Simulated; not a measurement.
# H₃S+ (triplet): correlated methods under varied settings at distance S1–H3 = 2.113 Å

Aim: run H₃S+ (triplet) at one geometry under a spread of methods and options, and see what each costs and gives.

Method: the settings change from run to run; program: unnamed code, Gaussian basis.

23 further runs of the same task are left out: 1 for a mislabelled method, 16 that didn't finish, 6 set aside as unsound or not needed.

### Step 1. The system

The geometry derives from a PBE0/def2-TZVP stationary point (not a proven minimum). One bond is set to the value named and the two fragments are kept rigid.

4 atoms, charge 1, spin multiplicity 3.

Atoms are counted from 1 here; the program's logs count them from 0.

Bond lengths: S1–H2 1.357 Å, S1–H4 1.520 Å. Angles: H2–S1–H4 89.9°.

As a file:

```csv
atom,x (Å),y (Å),z (Å)
S1,0.0000,-0.0391,-0.0170
H2,0.0000,1.3184,-0.0170
H3,0.0000,-0.0365,2.0960
H4,0.0000,-0.0372,-1.5372
```

### Step 2. NEVPT2(8,7)/def2-SVP

File in.yaml:

```yaml
crystal:
  periodic: [false, false, false]
  atoms:
    - {symbol: S, position_ang: [0.000000, -0.039125, -0.017030]}
    - {symbol: H, position_ang: [0.000000, 1.318355, -0.017030]}
    - {symbol: H, position_ang: [0.000000, -0.036469, 2.095968]}
    - {symbol: H, position_ang: [0.000000, -0.037214, -1.537157]}
basis:
  gaussian: {orbitals: def2-SVP}
total_charge: 1
magnetization: {spin_polarized: false, initial_magnetization: 2}
correlation: {method: sc_nevpt2, electrons: valence, active_space: {window: {electrons: 8, orbitals: 7}}}
```

Launch:

```console
> dft run in.yaml --threads 1 --pin off --events-out ev --progress --plain --max-ram 2393MiB
```

Output:

```text
Functional definition: HF
  name "HF"
  cite "Fock, Z. Phys. 61, 126 (1930) doi:10.1007/BF01340294"
  parent pbe
  exchange = exact_x
  correlation = 0
316 factors; integrals over basis functions are off by at most 1.7e-3 eV
mean field evaluation 1: about -10848.1265 eV, gradient 9.5e0 eV
mean field evaluation 2: about -10848.1625 eV, gradient 9.5e0 eV
mean field evaluation 4: about -10849.1311 eV, gradient 1.3e0 eV
mean field evaluation 8: about -10849.1486 eV, gradient 1.0e-3 eV
mean field -10849.14855050 eV, -398.6988554137 hartree, gradient 5.7e-6 eV, S^2 2.000000; 0 other end points of the search recorded, 0 dependent functions left out
reference -10849.14855050 eV, -398.6988554137 hartree; 10, 8 occupied and 23, 25 virtual orbitals, 316 factors
state -10850.36172136 eV, -398.7434386206 hartree
state -10850.36172136 eV, -398.7434386206 hartree; corrected -10852.76429484 eV, -398.8317315677 hartree
Total energy: -10852.76429484 eV, -398.8317315677 hartree
```

It took 2.6 s on 1 thread of AMD EPYC, shared host.

From the report: 600 determinants; active occupations 1.99, 1.97, 1.96, 1.00, 1.00, 0.05, 0.03.

### Step 3. BCCD on ROHF/6-31G*

Edit in.yaml of step 2 so:

```diff
@@ -8,5 +8,6 @@
 basis:
-  gaussian: {orbitals: def2-SVP}
+  gaussian: {orbitals: "6-31G*"}
 total_charge: 1
 magnetization: {spin_polarized: false, initial_magnetization: 2}
-correlation: {method: sc_nevpt2, electrons: valence, active_space: {window: {electrons: 8, orbitals: 7}}}
+correlation: {method: bccd, electrons: valence}
+scf: {lower_state_search: off}
```

Same command.

Output:

```text
Functional definition: HF
  name "HF"
  cite "Fock, Z. Phys. 61, 126 (1930) doi:10.1007/BF01340294"
  parent pbe
  exchange = exact_x
  correlation = 0
these checks for a lower state are left out or cut short: stability, starts, cluster_reference, orbital_swaps, neighbouring_geometries, increment
262 factors; integrals over basis functions are off by at most 9.7e-4 eV
mean field evaluation 1: about -10850.6515 eV, gradient 1.0e1 eV
mean field evaluation 2: about -10850.6860 eV, gradient 1.0e1 eV
mean field evaluation 4: about -10851.6635 eV, gradient 1.3e0 eV
mean field evaluation 8: about -10851.6810 eV, gradient 2.9e-1 eV
mean field -10851.68170671 eV, -398.7919471877 hartree, gradient 3.1e-6 eV, S^2 2.000000; 0 other end points of the search recorded, 0 dependent functions left out
5 core orbitals not correlated: weight in the atoms' cores, before any rotation towards them, 1.000 or more for the frozen orbitals, at most 0.000 for the correlated occupied ones
reference -10851.68170671 eV, -398.7919471877 hartree; 5, 3 occupied and 15, 17 virtual orbitals, 262 factors
second order -2.87791158 eV of doubles, -0.09438217 eV of singles
cycle   1  -3.48059820 eV  change   -5.1e-1 eV  update   5.3e-2
cycle   2  -3.66439740 eV  change   -1.8e-1 eV  update   2.2e-2
cycle   3  -3.68429295 eV  change   -2.0e-2 eV  update   8.6e-3
cycle   4  -3.68578880 eV  change   -1.5e-3 eV  update   4.6e-3
cycle   5  -3.68651450 eV  change   -7.3e-4 eV  update   2.2e-3
cycle   6  -3.68659065 eV  change   -7.6e-5 eV  update   7.8e-4
cycle   7  -3.68686773 eV  change   -2.8e-4 eV  update   2.8e-4
cycle   8  -3.68681351 eV  change    5.4e-5 eV  update   9.7e-5
cycle   9  -3.68677956 eV  change    3.4e-5 eV  update   4.0e-5
cycle  10  -3.68678649 eV  change   -6.9e-6 eV  update   1.5e-5
cycle  11  -3.68678608 eV  change    4.2e-7 eV  update   5.4e-6
Total energy: -10855.36849279 eV, -398.9274340770 hartree
Checks for a lower state left out: stability, starts, cluster_reference, orbital_swaps, neighbouring_geometries, increment
```

It took 0.98 s on 1 thread of AMD EPYC, shared host.

From the report: correlation -3.6868 eV; largest double amplitude 0.08.

### Step 4. CCSDT on ROHF/cc-pVDZ

Edit in.yaml of step 3 so:

```diff
@@ -8,6 +8,5 @@
 basis:
-  gaussian: {orbitals: "6-31G*"}
+  gaussian: {orbitals: cc-pVDZ}
 total_charge: 1
 magnetization: {spin_polarized: false, initial_magnetization: 2}
-correlation: {method: bccd, electrons: valence}
-scf: {lower_state_search: off}
+correlation: {method: ccsdt, electrons: outside_noble_gas}
```

Launched as before.

Output:

```text
Functional definition: HF
  name "HF"
  cite "Fock, Z. Phys. 61, 126 (1930) doi:10.1007/BF01340294"
  parent pbe
  exchange = exact_x
  correlation = 0
613 factors; integrals over basis functions are off by at most 2.5e-7 eV
mean field evaluation 1: about -10851.5729 eV, gradient 9.7e0 eV
mean field evaluation 2: about -10851.6031 eV, gradient 9.7e0 eV
mean field evaluation 4: about -10852.6012 eV, gradient 1.4e0 eV
mean field evaluation 8: about -10852.6213 eV, gradient 3.2e-4 eV
mean field evaluation 16: about -10852.6204 eV, gradient 3.8e-1 eV
mean field evaluation 32: about -10849.3573 eV, gradient 6.3e-4 eV
mean field -10852.62134230 eV, -398.8264781587 hartree, gradient 8.9e-6 eV, S^2 2.000000; 1 other end points of the search recorded, 0 dependent functions left out
determinant -10852.62134230 eV, -398.8264781587 hartree, with singles and doubles -10856.79112829 eV, -398.9797149675 hartree
determinant -10849.35726797 eV, -398.7065256394 hartree, with singles and doubles -10853.54534769 eV, -398.8604347303 hartree
5 core orbitals not correlated: weight in the atoms' cores, before any rotation towards them, 1.000 or more for the frozen orbitals, at most 0.000 for the correlated occupied ones
reference -10852.62134230 eV, -398.8264781587 hartree; 5, 3 occupied and 23, 25 virtual orbitals, 613 factors
second order -3.35166921 eV of doubles, -0.09657847 eV of singles
cycle   1  -3.96341761 eV  change   -5.1e-1 eV  update   5.6e-2
cycle   2  -4.24904502 eV  change   -2.9e-1 eV  update   2.5e-2
cycle   3  -4.27157384 eV  change   -2.3e-2 eV  update   1.0e-2
cycle   4  -4.27777441 eV  change   -6.2e-3 eV  update   6.1e-3
cycle   5  -4.28056055 eV  change   -2.8e-3 eV  update   3.2e-3
cycle   6  -4.28081253 eV  change   -2.5e-4 eV  update   1.3e-3
cycle   7  -4.28173124 eV  change   -9.2e-4 eV  update   5.2e-4
cycle   8  -4.28175168 eV  change   -2.0e-5 eV  update   2.0e-4
cycle   9  -4.28164496 eV  change    1.1e-4 eV  update   1.0e-4
cycle  10  -4.28167421 eV  change   -2.9e-5 eV  update   4.6e-5
cycle  11  -4.28169765 eV  change   -2.3e-5 eV  update   2.0e-5
cycle  12  -4.28168273 eV  change    1.5e-5 eV  update   5.9e-6
cycle  13  -4.28167479 eV  change    7.9e-6 eV  update   2.4e-6
cycle  14  -4.28167207 eV  change    2.7e-6 eV  update   1.0e-6
cycle  15  -4.28167237 eV  change   -3.1e-7 eV  update   5.2e-7
Total energy: -10856.90301468 eV, -398.9838267162 hartree
```

It took 7 s on 1 thread of AMD EPYC, shared host.

From the report: correlation -4.2817 eV; T1 0.021; largest double amplitude 0.08.

### Step 5. CCSD(T) on ROHF/aug-cc-pVDZ

Edit in.yaml of step 4 so:

```diff
@@ -8,5 +8,7 @@
 basis:
-  gaussian: {orbitals: cc-pVDZ}
+  gaussian: {orbitals: aug-cc-pVDZ}
 total_charge: 1
 magnetization: {spin_polarized: false, initial_magnetization: 2}
-correlation: {method: ccsdt, electrons: outside_noble_gas}
+hamiltonian: {pseudopotentials: {relativity: scalar}}
+correlation: {method: ccsd_t, electrons: all}
+output: {forces: true}
```

Same command.

Output:

```text
Functional definition: HF
  name "HF"
  cite "Fock, Z. Phys. 61, 126 (1930) doi:10.1007/BF01340294"
  parent pbe
  exchange = exact_x
  correlation = 0
533 factors; integrals over basis functions are off by at most 1.4e-3 eV
mean field evaluation 1: about -10877.6958 eV, gradient 1.0e1 eV
mean field evaluation 2: about -10877.6959 eV, gradient 1.0e1 eV
mean field evaluation 4: about -10878.8182 eV, gradient 1.5e0 eV
mean field evaluation 8: about -10878.8455 eV, gradient 6.0e-4 eV
mean field evaluation 16: about -10878.8453 eV, gradient 1.5e-1 eV
mean field evaluation 32: about -10875.5637 eV, gradient 3.7e-4 eV
mean field -10878.84553554 eV, -399.7901994846 hartree, gradient 7.4e-7 eV, S^2 2.000000; 1 other end points of the search recorded, 0 dependent functions left out
determinant -10878.84553554 eV, -399.7901994846 hartree, with singles and doubles -10883.38545300 eV, -399.9570383740 hartree
determinant -10875.56374497 eV, -399.6695959059 hartree, with singles and doubles -10880.16124857 eV, -399.8385510468 hartree
reference -10878.84553554 eV, -399.7901994846 hartree; 10, 8 occupied and 44, 46 virtual orbitals, 533 factors
second order -3.72809271 eV of doubles, -0.09973046 eV of singles
cycle   1  -4.53249642 eV  change   -1.4e-1 eV  update   1.4e-2
cycle   2  -4.54019959 eV  change   -7.7e-3 eV  update   4.7e-3
cycle   3  -4.54182103 eV  change   -1.6e-3 eV  update   2.0e-3
cycle   4  -4.54261906 eV  change   -8.0e-4 eV  update   8.9e-4
cycle   5  -4.54306020 eV  change   -4.4e-4 eV  update   4.4e-4
cycle   6  -4.54336977 eV  change   -3.1e-4 eV  update   1.8e-4
cycle   7  -4.54343610 eV  change   -6.6e-5 eV  update   6.5e-5
cycle   8  -4.54344308 eV  change   -7.0e-6 eV  update   2.4e-5
cycle   9  -4.54344602 eV  change   -2.9e-6 eV  update   8.7e-6
cycle  10  -4.54344651 eV  change   -4.9e-7 eV  update   2.9e-6
cycle  11  -4.54344667 eV  change   -1.7e-7 eV  update   1.0e-6
perturbative correction -0.11879291 eV, -0.0043655590 hartree
the calculation of the forces begins
Total energy: -10883.50777512 eV, -399.9615336292 hartree
Relativity: scalar
Atom 0 at     0.000000    -0.039125    -0.017030 Å, force     0.000000    -0.332945    -2.678347 eV/Å
Atom 1 at     0.000000     1.318355    -0.017030 Å, force     0.000000     0.376434     0.161091 eV/Å
Atom 2 at     0.000000    -0.036469     2.095968 Å, force    -0.000000     0.043410     0.450422 eV/Å
Atom 3 at     0.000000    -0.037214    -1.537157 Å, force    -0.000000    -0.086899     2.066833 eV/Å
Dipole moment:    -0.000000     0.190457    -0.208682 e Å
```

It took 38 s on 1 thread of AMD EPYC, shared host; peak memory 0.29 GiB.

From the report: correlation -4.6622 eV; T1 0.015; largest double amplitude 0.05.

### Step 6. CCSDT(Q) on UHF/6-31G*

File in.yaml:

```yaml
crystal:
  periodic: [false, false, false]
  atoms:
    - {symbol: S, position_ang: [0.000000, -0.039125, -0.017030]}
    - {symbol: H, position_ang: [0.000000, 1.318355, -0.017030]}
    - {symbol: H, position_ang: [0.000000, -0.036469, 2.095968]}
    - {symbol: H, position_ang: [0.000000, -0.037214, -1.537157]}
basis:
  gaussian: {orbitals: "6-31G*"}
total_charge: 1
magnetization: {spin_polarized: true, initial_magnetization: 2}
correlation: {method: ccsdt_q, electrons: outside_noble_gas}
accuracy: high
output: {forces: true}
```

Launched as before.

Output:

```text
Functional definition: HF
  name "HF"
  cite "Fock, Z. Phys. 61, 126 (1930) doi:10.1007/BF01340294"
  parent pbe
  exchange = exact_x
  correlation = 0
445 factors; integrals over basis functions are off by at most 3.1e-9 eV
mean field evaluation 1: about -10850.6860 eV, gradient 9.1e0 eV
mean field evaluation 2: about -10850.6911 eV, gradient 9.1e0 eV
mean field evaluation 4: about -10851.7997 eV, gradient 1.4e0 eV
mean field evaluation 8: about -10851.8422 eV, gradient 2.6e-3 eV
mean field evaluation 16: about -10851.7960 eV, gradient 1.5e0 eV
mean field evaluation 32: about -10848.5702 eV, gradient 3.1e-3 eV
mean field -10851.84216130 eV, -398.7978437849 hartree, gradient 3.3e-8 eV, S^2 2.018956; 1 other end points of the search recorded, 0 dependent functions left out
determinant -10851.84216130 eV, -398.7978437849 hartree, with singles and doubles -10855.36957322 eV, -398.9274737820 hartree
determinant -10848.57016302 eV, -398.6776000660 hartree, with singles and doubles -10852.06647520 eV, -398.8060871688 hartree
5 core orbitals not correlated: weight in the atoms' cores, before any rotation towards them, 1.000 or more for the frozen orbitals, at most 0.000 for the correlated occupied ones
reference -10851.84216130 eV, -398.7978437849 hartree; 5, 3 occupied and 15, 17 virtual orbitals, 445 factors
second order -2.80340191 eV of doubles, -0.00000000 eV of singles
cycle   1  -3.29580510 eV  change   -4.9e-1 eV  update   5.7e-2
cycle   2  -3.58322884 eV  change   -2.9e-1 eV  update   2.7e-2
cycle   3  -3.61355300 eV  change   -3.0e-2 eV  update   9.6e-3
cycle   4  -3.61936594 eV  change   -5.8e-3 eV  update   5.2e-3
cycle   5  -3.62075064 eV  change   -1.4e-3 eV  update   2.6e-3
cycle   6  -3.62201163 eV  change   -1.3e-3 eV  update   1.2e-3
cycle   7  -3.62287454 eV  change   -8.6e-4 eV  update   5.3e-4
cycle   8  -3.62262646 eV  change    2.5e-4 eV  update   1.9e-4
cycle   9  -3.62257723 eV  change    4.9e-5 eV  update   7.8e-5
cycle  10  -3.62264091 eV  change   -6.4e-5 eV  update   3.9e-5
cycle  11  -3.62264077 eV  change    1.4e-7 eV  update   1.9e-5
cycle  12  -3.62262972 eV  change    1.1e-5 eV  update   8.6e-6
cycle  13  -3.62261618 eV  change    1.4e-5 eV  update   3.0e-6
cycle  14  -3.62261612 eV  change    6.4e-8 eV  update   9.7e-7
cycle  15  -3.62261725 eV  change   -1.1e-6 eV  update   4.4e-7
cycle  16  -3.62261775 eV  change   -5.0e-7 eV  update   2.2e-7
cycle  17  -3.62261767 eV  change    7.5e-8 eV  update   1.1e-7
cycle  18  -3.62261751 eV  change    1.6e-7 eV  update   5.7e-8
cycle  19  -3.62261748 eV  change    2.9e-8 eV  update   3.0e-8
cycle  20  -3.62261748 eV  change   -2.9e-9 eV  update   1.9e-8
cycle  21  -3.62261747 eV  change    6.6e-9 eV  update   1.8e-8
cycle  22  -3.62261746 eV  change    1.7e-8 eV  update   9.5e-9
cycle  23  -3.62261745 eV  change    6.4e-9 eV  update   4.5e-9
cycle  24  -3.62261745 eV  change   2.5e-10 eV  update   2.0e-9
cycle  25  -3.62261745 eV  change   1.7e-10 eV  update  6.8e-10
perturbative correction -0.00281165 eV, -0.0001033264 hartree
the calculation of the forces begins
Total energy: -10855.46759040 eV, -398.9310758471 hartree
Atom 0 at     0.000000    -0.039125    -0.017030 Å, force     0.000000     0.061418    -3.130133 eV/Å
Atom 1 at     0.000000     1.318355    -0.017030 Å, force    -0.000000     0.084884     0.213595 eV/Å
Atom 2 at     0.000000    -0.036469     2.095968 Å, force    -0.000000     0.020275     0.718090 eV/Å
Atom 3 at     0.000000    -0.037214    -1.537157 Å, force     0.000000    -0.166578     2.198447 eV/Å
Dipole moment:     0.000000     0.237720    -0.271014 e Å
```

It took 34 s on 1 thread of AMD EPYC, shared host.

From the report: ⟨S²⟩ of the determinant 2.019 (pure triplet: 2.00); correlation -3.6254 eV; T1 0.012; largest double amplitude 0.08.

### Step 7. The runs in one table

Where basis and cores are those of an earlier UCCSDT(Q)/cc-pVDZ run (-10856.9078 eV), and the state is the same kind, the miss against it is given.

```csv
level,correlated,functions,energy (eV),from UCCSDT(Q) (meV),time
"NEVPT2(8,7)/def2-SVP",valence,33,-10852.7643,,2.6 s
BCCD on ROHF/6-31G*,valence,25,-10855.3685,,0.98 s
CCSDT on ROHF/cc-pVDZ,outside noble gas,33,-10856.9030,4.8,7 s
CCSD(T) on ROHF/aug-cc-pVDZ (relativity set),all,54,-10883.5078,,38 s
CCSDT(Q) on UHF/6-31G*,outside noble gas,25,-10855.4676,,34 s
```

### Step 8. Outcome

| quantity | value |
| --- | --- |
| runs | 5 |
| quickest | BCCD on ROHF/6-31G*, 0.98 s |
| slowest | CCSD(T) on ROHF/aug-cc-pVDZ (relativity set), 38 s |

What this shows: Total energies in different bases, with other cores or another treatment of relativity can't be set against each other. CCSD(T) on ROHF/aug-cc-pVDZ (relativity set) took 39 times as long as BCCD on ROHF/6-31G*; the jobs differ in more than the method.
